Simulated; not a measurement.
Results of r²SCAN+SOC (PAW) for chalcopyrite ZnSnAs2.

Settings: plane-wave cutoff 560 eV, 8×8×8 k mesh, Fermi–Dirac smearing 0.01 eV, PAW data made under PBE.

Properties against volume (c/a stays at 2.008):

Shape and atoms are relaxed at each volume.

| V (Å³/atom) | P (GPa) | direct gap at Γ (eV) |
|---|---|---|
| 24.265 | 2.81 | 0.432 |
| 24.770 | 1.34 | 0.332 |
| 25.276 | 0.02 | 0.236 |
| 25.781 | -1.16 | 0.142 |
| 26.287 | -2.21 | 0.049 |

Measured, for comparison: band gap 0.75 eV (temperature not stated, not corrected to a static lattice, direct or pseudo-direct at Γ, our sources range from 0.65 to 0.75; as tabulated in Ghosh et al. (2024), arXiv:2401.16805).

Note: the bulk modulus comes from volumes at which shape and atoms were relaxed.

The program is a first-principles code.
